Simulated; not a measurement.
**BSiNH (quartet): wB97M-V, B2PLYP over vertical spin and charge gaps, def2-QZVPP**

How well do these functionals follow the top wave-function level for BSiNH (quartet) over vertical spin and charge gaps?

The runs use an electronic-structure code, Gaussian basis; def2-QZVPP, all electrons in the functionals, frozen cores in the correlation of double hybrids and RPA.

To be run: wB97M-V, B2PLYP, at charge 0, quartet; charge 0, doublet; charge 0, sextet; charge 1, triplet; charge 1, quintet.

5 further runs of the same task are left out: 1 that didn't finish, 4 set aside as unsound or not needed. Runs told in other sessions of the task aren't counted.

## Step 1: The geometry

The geometry is a PBE0/def2-TZVP stationary point (not a proven minimum).

4 atoms, charge 0, spin multiplicity 4.

Atoms are counted from 1 here; the program's logs count them from 0.

Bond lengths: B1–Si2 1.920 Å, Si2–N3 1.668 Å, Si2–H4 1.486 Å. Angles: B1–Si2–N3 121.8°, B1–Si2–H4 115.6°, N3–Si2–H4 122.6°.

As a file:

```csv
atom,x (Å),y (Å),z (Å)
B1,0.0000,-0.5645,1.7179
Si2,0.0000,0.3701,0.0409
N3,0.0000,-0.4396,-1.4177
H4,0.0000,1.8530,0.1336
```

No dispersion term is added; wB97M-V holds VV10 nonlocal correlation.

The geometry shown and the zero of energy belong to the point charge 0, quartet. The yardstick, UCCSD(T), and other wave-function levels (R restricted, U unrestricted, valence and pair active spaces) come from earlier runs.

## Step 2: wB97M-V, charge 0, quartet

The input, in.yaml:

```yaml
crystal:
  periodic: [false, false, false]
  atoms:
    - {symbol: B, position_ang: [0.000000, -0.564500, 1.717940]}
    - {symbol: Si, position_ang: [0.000000, 0.370053, 0.040934]}
    - {symbol: N, position_ang: [0.000000, -0.439646, -1.417676]}
    - {symbol: H, position_ang: [0.000000, 1.852957, 0.133591]}
basis:
  gaussian: {orbitals: "def2-QZVPP.json"}
magnetization: {spin_polarized: true, initial_magnetization: 3}
hamiltonian: {xc: {name: wB97M-V}}
output: {orbitals: {seedname: orbitals}}
```

Started as:

```sh
dft run in.yaml --threads 1 --pin off --events-out ev --progress --plain --max-ram 2393MiB
```

Standard output, shortened:

```text
Functional definition: wB97M-V
  name "wB97M-V"
  cite "Mardirossian & Head-Gordon, J. Chem. Phys. 144, 214110 (2016) doi:10.1063/1.4952647"
  cite "Becke, J. Chem. Phys. 107, 8554 (1997) doi:10.1063/1.475007"
  cite "Vydrov & Van Voorhis, J. Chem. Phys. 133, 244103 (2010) doi:10.1063/1.3521275"
  # Of w^i u^j: cxij and so on, Table III.
[...]
  gx(w, u) = 1 - cx + cx01*u + cx10*w
  gss(w, u) = css00 + css04*u^4 + css10*w + css20*w^2 + css43*w^4*u^3
  gos(w, u) = cos00 + cos10*w + (cos20 + cos21*u)*w^2 + (cos60 + cos61*u)*w^6
[...]
      + integral(e_c_pw_mod_opposite_spin*gos(b97_w_opposite, b97_u_opposite)) + vv10(b, c)
783 factors; their error is unknown
193 factors; integrals over basis functions are off by at most 1.9e-5 eV
[...]
mean field -10052.29083636 eV, -369.4148745487 hartree, gradient 1.8e-5 eV, S^2 3.808208; 2 other end points of the search recorded, 0 dependent functions left out
reference -10052.29088454 eV, -369.4148763193 hartree; 15, 12 occupied and 199, 202 virtual orbitals, 783 factors
Total energy: -10052.29088454 eV, -369.4148763193 hartree
```

It took 55 s on 1 thread of Arm Neoverse V2, shared host; peak memory 0.73 GiB.

From the report: ⟨S²⟩ of the determinant 3.808 (pure quartet: 3.75).

## Step 3: wB97M-V, charge 0, doublet

Changes to in.yaml since step 2:

```diff
@@ -9,3 +9,3 @@
   gaussian: {orbitals: "def2-QZVPP.json"}
-magnetization: {spin_polarized: true, initial_magnetization: 3}
+magnetization: {spin_polarized: true, initial_magnetization: 1}
 hamiltonian: {xc: {name: wB97M-V}}
```

Same command.

Standard output, shortened:

```text
Functional definition: wB97M-V
  name "wB97M-V"
  cite "Mardirossian & Head-Gordon, J. Chem. Phys. 144, 214110 (2016) doi:10.1063/1.4952647"
  cite "Becke, J. Chem. Phys. 107, 8554 (1997) doi:10.1063/1.475007"
  cite "Vydrov & Van Voorhis, J. Chem. Phys. 133, 244103 (2010) doi:10.1063/1.3521275"
  # Of w^i u^j: cxij and so on, Table III.
[...]
  gx(w, u) = 1 - cx + cx01*u + cx10*w
  gss(w, u) = css00 + css04*u^4 + css10*w + css20*w^2 + css43*w^4*u^3
  gos(w, u) = cos00 + cos10*w + (cos20 + cos21*u)*w^2 + (cos60 + cos61*u)*w^6
[...]
      + integral(e_c_pw_mod_opposite_spin*gos(b97_w_opposite, b97_u_opposite)) + vv10(b, c)
783 factors; their error is unknown
193 factors; integrals over basis functions are off by at most 1.9e-5 eV
[...]
mean field -10052.41199571 eV, -369.4193270726 hartree, gradient 7.4e-6 eV, S^2 1.057227; 5 other end points of the search recorded, 0 dependent functions left out
reference -10052.41204404 eV, -369.4193288487 hartree; 14, 13 occupied and 200, 201 virtual orbitals, 783 factors
Total energy: -10052.41204404 eV, -369.4193288487 hartree
```

Run time: 67 s. Hardware: 1 thread of Arm Neoverse V2, shared host; peak memory 0.74 GiB.

From the report: ⟨S²⟩ of the determinant 1.057 (pure doublet: 0.75).

From charge 0, quartet: -0.121 eV.

## Step 4: wB97M-V, charge 0, sextet

Changes to in.yaml since step 3:

```diff
@@ -9,3 +9,3 @@
   gaussian: {orbitals: "def2-QZVPP.json"}
-magnetization: {spin_polarized: true, initial_magnetization: 1}
+magnetization: {spin_polarized: true, initial_magnetization: 5}
 hamiltonian: {xc: {name: wB97M-V}}
```

Same command.

Standard output, shortened:

```text
Functional definition: wB97M-V
  name "wB97M-V"
  cite "Mardirossian & Head-Gordon, J. Chem. Phys. 144, 214110 (2016) doi:10.1063/1.4952647"
  cite "Becke, J. Chem. Phys. 107, 8554 (1997) doi:10.1063/1.475007"
  cite "Vydrov & Van Voorhis, J. Chem. Phys. 133, 244103 (2010) doi:10.1063/1.3521275"
  # Of w^i u^j: cxij and so on, Table III.
[...]
  gx(w, u) = 1 - cx + cx01*u + cx10*w
  gss(w, u) = css00 + css04*u^4 + css10*w + css20*w^2 + css43*w^4*u^3
  gos(w, u) = cos00 + cos10*w + (cos20 + cos21*u)*w^2 + (cos60 + cos61*u)*w^6
[...]
      + integral(e_c_pw_mod_opposite_spin*gos(b97_w_opposite, b97_u_opposite)) + vv10(b, c)
783 factors; their error is unknown
193 factors; integrals over basis functions are off by at most 1.9e-5 eV
[...]
mean field -10050.55613360 eV, -369.3511253983 hartree, gradient 1.2e-5 eV, S^2 8.756340; 1 other end points of the search recorded, 0 dependent functions left out
reference -10050.55618080 eV, -369.3511271328 hartree; 16, 11 occupied and 198, 203 virtual orbitals, 783 factors
Total energy: -10050.55618080 eV, -369.3511271328 hartree
```

Run time: 28 s. Hardware: 1 thread of Arm Neoverse V2, shared host; peak memory 0.58 GiB.

From the report: ⟨S²⟩ of the determinant 8.756 (pure sextet: 8.75).

From charge 0, quartet: +1.735 eV.

## Step 5: wB97M-V, charge 1, triplet

Changes to in.yaml since step 4:

```diff
@@ -9,3 +9,4 @@
   gaussian: {orbitals: "def2-QZVPP.json"}
-magnetization: {spin_polarized: true, initial_magnetization: 5}
+total_charge: 1
+magnetization: {spin_polarized: true, initial_magnetization: 2}
 hamiltonian: {xc: {name: wB97M-V}}
```

The command is unchanged.

Standard output, shortened:

```text
Functional definition: wB97M-V
  name "wB97M-V"
  cite "Mardirossian & Head-Gordon, J. Chem. Phys. 144, 214110 (2016) doi:10.1063/1.4952647"
  cite "Becke, J. Chem. Phys. 107, 8554 (1997) doi:10.1063/1.475007"
  cite "Vydrov & Van Voorhis, J. Chem. Phys. 133, 244103 (2010) doi:10.1063/1.3521275"
  # Of w^i u^j: cxij and so on, Table III.
[...]
  gx(w, u) = 1 - cx + cx01*u + cx10*w
  gss(w, u) = css00 + css04*u^4 + css10*w + css20*w^2 + css43*w^4*u^3
  gos(w, u) = cos00 + cos10*w + (cos20 + cos21*u)*w^2 + (cos60 + cos61*u)*w^6
[...]
      + integral(e_c_pw_mod_opposite_spin*gos(b97_w_opposite, b97_u_opposite)) + vv10(b, c)
783 factors; their error is unknown
193 factors; integrals over basis functions are off by at most 1.9e-5 eV
[...]
mean field -10043.43404350 eV, -369.0893934145 hartree, gradient 3.5e-5 eV, S^2 2.447296; 7 other end points of the search recorded, 0 dependent functions left out
reference -10043.43409342 eV, -369.0893952492 hartree; 14, 12 occupied and 200, 202 virtual orbitals, 783 factors
Total energy: -10043.43409342 eV, -369.0893952492 hartree
```

Run time: 2 min. Hardware: 1 thread of Arm Neoverse V2, shared host; peak memory 0.82 GiB.

From the report: ⟨S²⟩ of the determinant 2.447 (pure triplet: 2.00).

From charge 0, quartet: +8.857 eV.

## Step 6: wB97M-V, charge 1, quintet

Changes to in.yaml since step 5:

```diff
@@ -10,3 +10,3 @@
 total_charge: 1
-magnetization: {spin_polarized: true, initial_magnetization: 2}
+magnetization: {spin_polarized: true, initial_magnetization: 4}
 hamiltonian: {xc: {name: wB97M-V}}
```

The command is unchanged.

Standard output, shortened:

```text
Functional definition: wB97M-V
  name "wB97M-V"
  cite "Mardirossian & Head-Gordon, J. Chem. Phys. 144, 214110 (2016) doi:10.1063/1.4952647"
  cite "Becke, J. Chem. Phys. 107, 8554 (1997) doi:10.1063/1.475007"
  cite "Vydrov & Van Voorhis, J. Chem. Phys. 133, 244103 (2010) doi:10.1063/1.3521275"
  # Of w^i u^j: cxij and so on, Table III.
[...]
  gx(w, u) = 1 - cx + cx01*u + cx10*w
  gss(w, u) = css00 + css04*u^4 + css10*w + css20*w^2 + css43*w^4*u^3
  gos(w, u) = cos00 + cos10*w + (cos20 + cos21*u)*w^2 + (cos60 + cos61*u)*w^6
[...]
      + integral(e_c_pw_mod_opposite_spin*gos(b97_w_opposite, b97_u_opposite)) + vv10(b, c)
783 factors; their error is unknown
193 factors; integrals over basis functions are off by at most 1.9e-5 eV
[...]
mean field -10042.94759231 eV, -369.0715166631 hartree, gradient 3.8e-5 eV, S^2 6.005707; 2 other end points of the search recorded, 0 dependent functions left out
reference -10042.94764201 eV, -369.0715184893 hartree; 15, 11 occupied and 199, 203 virtual orbitals, 783 factors
Total energy: -10042.94764201 eV, -369.0715184893 hartree
```

Wall time 50 s (1 thread of Arm Neoverse V2, shared host); peak memory 0.72 GiB.

From the report: ⟨S²⟩ of the determinant 6.006 (pure quintet: 6.00).

From charge 0, quartet: +9.343 eV.

## Step 7: B2PLYP, charge 0, quartet

Changes to in.yaml since step 6:

```diff
@@ -9,5 +9,4 @@
   gaussian: {orbitals: "def2-QZVPP.json"}
-total_charge: 1
-magnetization: {spin_polarized: true, initial_magnetization: 4}
-hamiltonian: {xc: {name: wB97M-V}}
-output: {orbitals: {seedname: orbitals}}
+magnetization: {spin_polarized: true, initial_magnetization: 3}
+hamiltonian: {xc: {name: B2PLYP}}
+correlation: {electrons: outside_noble_gas}
```

The command is unchanged.

Standard output, shortened:

```text
Functional definition: B2PLYP
  name "B2PLYP"
  cite "Grimme, J. Chem. Phys. 124, 034108 (2006) doi:10.1063/1.2148954"
  cite "Becke, Phys. Rev. A 38, 3098 (1988) doi:10.1103/PhysRevA.38.3098"
  cite "Lee, Yang & Parr, Phys. Rev. B 37, 785 (1988) doi:10.1103/PhysRevB.37.785"
[...]
1287 factors; integrals over basis functions are off by at most 8.1e-4 eV
[...]
mean field -10045.75858070 eV, -369.1748185810 hartree, gradient 6.1e-6 eV, S^2 3.885031; 7 other end points of the search recorded, 0 dependent functions left out
7 core orbitals not correlated: weight in the atoms' cores, before any rotation towards them, 1.000 or more for the frozen orbitals, at most 0.000 for the correlated occupied ones
reference -10045.75872628 eV, -369.1748239310 hartree; 8, 5 occupied and 199, 202 virtual orbitals, 1287 factors
second order -11.30532136 eV of doubles, -0.00000000 eV of singles
Total energy: -10048.81116305 eV, -369.2869989131 hartree
```

Run time: 47 s. Hardware: 1 thread of Arm Neoverse V2, shared host; peak memory 0.67 GiB.

From the report: ⟨S²⟩ of the determinant 3.885 (pure quartet: 3.75).

## Step 8: B2PLYP, charge 0, doublet

Changes to in.yaml since step 7:

```diff
@@ -9,3 +9,3 @@
   gaussian: {orbitals: "def2-QZVPP.json"}
-magnetization: {spin_polarized: true, initial_magnetization: 3}
+magnetization: {spin_polarized: true, initial_magnetization: 1}
 hamiltonian: {xc: {name: B2PLYP}}
```

Launched as before.

Standard output, shortened:

```text
Functional definition: B2PLYP
  name "B2PLYP"
  cite "Grimme, J. Chem. Phys. 124, 034108 (2006) doi:10.1063/1.2148954"
  cite "Becke, Phys. Rev. A 38, 3098 (1988) doi:10.1103/PhysRevA.38.3098"
  cite "Lee, Yang & Parr, Phys. Rev. B 37, 785 (1988) doi:10.1103/PhysRevB.37.785"
[...]
1287 factors; integrals over basis functions are off by at most 8.1e-4 eV
[...]
mean field -10045.79844152 eV, -369.1762834389 hartree, gradient 1.3e-6 eV, S^2 1.750763; 13 other end points of the search recorded, 0 dependent functions left out
7 core orbitals not correlated: weight in the atoms' cores, before any rotation towards them, 1.000 or more for the frozen orbitals, at most 0.000 for the correlated occupied ones
reference -10045.79858850 eV, -369.1762888406 hartree; 7, 6 occupied and 200, 201 virtual orbitals, 1287 factors
second order -11.27708792 eV of doubles, -0.00000000 eV of singles
Total energy: -10048.84340224 eV, -369.2881836816 hartree
```

It took 1.8 min on 1 thread of Arm Neoverse V2, shared host; peak memory 0.7 GiB.

From the report: ⟨S²⟩ of the determinant 1.751 (pure doublet: 0.75). The determinant of B2PLYP (⟨S²⟩ 1.75) is far from a pure spin state, so its energy mixes those of several spin states; that is harmless only where they are near-degenerate.

From charge 0, quartet: -0.032 eV.

## Step 9: B2PLYP, charge 0, sextet

Changes to in.yaml since step 8:

```diff
@@ -9,3 +9,3 @@
   gaussian: {orbitals: "def2-QZVPP.json"}
-magnetization: {spin_polarized: true, initial_magnetization: 1}
+magnetization: {spin_polarized: true, initial_magnetization: 5}
 hamiltonian: {xc: {name: B2PLYP}}
```

The command is unchanged.

Standard output, shortened:

```text
Functional definition: B2PLYP
  name "B2PLYP"
  cite "Grimme, J. Chem. Phys. 124, 034108 (2006) doi:10.1063/1.2148954"
  cite "Becke, Phys. Rev. A 38, 3098 (1988) doi:10.1103/PhysRevA.38.3098"
  cite "Lee, Yang & Parr, Phys. Rev. B 37, 785 (1988) doi:10.1103/PhysRevB.37.785"
[...]
1287 factors; integrals over basis functions are off by at most 8.1e-4 eV
[...]
mean field -10044.32457708 eV, -369.1221199198 hartree, gradient 6.8e-6 eV, S^2 8.760114; 2 other end points of the search recorded, 0 dependent functions left out
7 core orbitals not correlated: weight in the atoms' cores, before any rotation towards them, 1.000 or more for the frozen orbitals, at most 0.000 for the correlated occupied ones
reference -10044.32472481 eV, -369.1221253489 hartree; 9, 4 occupied and 198, 203 virtual orbitals, 1287 factors
second order -9.72883542 eV of doubles, -0.00000000 eV of singles
Total energy: -10046.95151037 eV, -369.2186579378 hartree
```

It took 16 s on 1 thread of Arm Neoverse V2, shared host; peak memory 0.53 GiB.

From the report: ⟨S²⟩ of the determinant 8.760 (pure sextet: 8.75).

From charge 0, quartet: +1.860 eV.

## Step 10: B2PLYP, charge 1, triplet

Changes to in.yaml since step 9:

```diff
@@ -9,3 +9,4 @@
   gaussian: {orbitals: "def2-QZVPP.json"}
-magnetization: {spin_polarized: true, initial_magnetization: 5}
+total_charge: 1
+magnetization: {spin_polarized: true, initial_magnetization: 2}
 hamiltonian: {xc: {name: B2PLYP}}
```

The command is unchanged.

Standard output, shortened:

```text
Functional definition: B2PLYP
  name "B2PLYP"
  cite "Grimme, J. Chem. Phys. 124, 034108 (2006) doi:10.1063/1.2148954"
  cite "Becke, Phys. Rev. A 38, 3098 (1988) doi:10.1103/PhysRevA.38.3098"
  cite "Lee, Yang & Parr, Phys. Rev. B 37, 785 (1988) doi:10.1103/PhysRevB.37.785"
[...]
1287 factors; integrals over basis functions are off by at most 8.1e-4 eV
[...]
mean field -10037.25149797 eV, -368.8621890570 hartree, gradient 2.8e-6 eV, S^2 2.689985; 14 other end points of the search recorded, 0 dependent functions left out
7 core orbitals not correlated: weight in the atoms' cores, before any rotation towards them, 1.000 or more for the frozen orbitals, at most 0.000 for the correlated occupied ones
reference -10037.25164606 eV, -368.8621944993 hartree; 7, 5 occupied and 200, 202 virtual orbitals, 1287 factors
second order -9.81731911 eV of doubles, -0.00000000 eV of singles
Total energy: -10039.90232222 eV, -368.9596050515 hartree
```

Wall time 91 s (1 thread of Arm Neoverse V2, shared host); peak memory 0.7 GiB.

From the report: ⟨S²⟩ of the determinant 2.690 (pure triplet: 2.00). The determinant of B2PLYP (⟨S²⟩ 2.69) is far from a pure spin state, so its energy mixes those of several spin states; that is harmless only where they are near-degenerate.

From charge 0, quartet: +8.909 eV.

## Step 11: B2PLYP, charge 1, quintet

Changes to in.yaml since step 10:

```diff
@@ -10,3 +10,3 @@
 total_charge: 1
-magnetization: {spin_polarized: true, initial_magnetization: 2}
+magnetization: {spin_polarized: true, initial_magnetization: 4}
 hamiltonian: {xc: {name: B2PLYP}}
```

Same command.

Standard output, shortened:

```text
Functional definition: B2PLYP
  name "B2PLYP"
  cite "Grimme, J. Chem. Phys. 124, 034108 (2006) doi:10.1063/1.2148954"
  cite "Becke, Phys. Rev. A 38, 3098 (1988) doi:10.1103/PhysRevA.38.3098"
  cite "Lee, Yang & Parr, Phys. Rev. B 37, 785 (1988) doi:10.1103/PhysRevB.37.785"
[...]
1287 factors; integrals over basis functions are off by at most 8.1e-4 eV
[...]
mean field -10036.97863052 eV, -368.8521613630 hartree, gradient 5.1e-6 eV, S^2 6.010199; 5 other end points of the search recorded, 0 dependent functions left out
7 core orbitals not correlated: weight in the atoms' cores, before any rotation towards them, 1.000 or more for the frozen orbitals, at most 0.000 for the correlated occupied ones
reference -10036.97877594 eV, -368.8521667073 hartree; 8, 4 occupied and 199, 203 virtual orbitals, 1287 factors
second order -8.94539955 eV of doubles, -0.00000000 eV of singles
Total energy: -10039.39403382 eV, -368.9409257972 hartree
```

Wall time 22 s (1 thread of Arm Neoverse V2, shared host); peak memory 0.59 GiB.

From the report: ⟨S²⟩ of the determinant 6.010 (pure quintet: 6.00).

From charge 0, quartet: +9.417 eV.

## Step 12: The comparison

No level is safe as a reference over these points; UCCSD(T) serves as a yardstick only. It comes from earlier runs at the same points. Energies in eV, counted from charge 0, quartet; blanks weren't run or aren't comparable.

```csv
level,quartet to doublet,quartet to sextet,ionisation to the triplet cation,ionisation to the quintet cation
UCCSD(T),,1.761,,9.484
wB97M-V,-0.121,1.735,8.857,9.343
B2PLYP,-0.032,1.860,8.909,9.417
```

Largest miss and mean time a point (UCCSD(T) took 1.8 min a point; shared hosts):

```csv
level,largest miss (eV),where,time a point
wB97M-V,-0.140,ionisation to the quintet cation,64 s
B2PLYP,+0.098,quartet to sextet,57 s
```

## Step 13: Outcome

```
                                  quantity                                         value
               quartet to sextet, UCCSD(T)                                      1.761 eV
ionisation to the quintet cation, UCCSD(T)                                      9.484 eV
                     largest miss, wB97M-V  -0.140 eV (ionisation to the quintet cation)
                      largest miss, B2PLYP                 +0.098 eV (quartet to sextet)
```

**Reading.** Misses are known at 2 of 4 points at best, and only functionals with that many are ranked. Of the functionals, B2PLYP keep the smallest largest miss at the points compared (at most 0.098 eV) and wB97M-V strays most (0.140 eV, at ionisation to the quintet cation). wB97M-V, B2PLYP clearly break the spin symmetry at some points (⟨S²⟩ up to 1.00 above the pure value), so energy there is bought with a mixed spin. Functionals and the yardstick converge differently with the basis, so part of each miss in def2-QZVPP is the basis. The yardstick itself may be off where one determinant is a poor start.
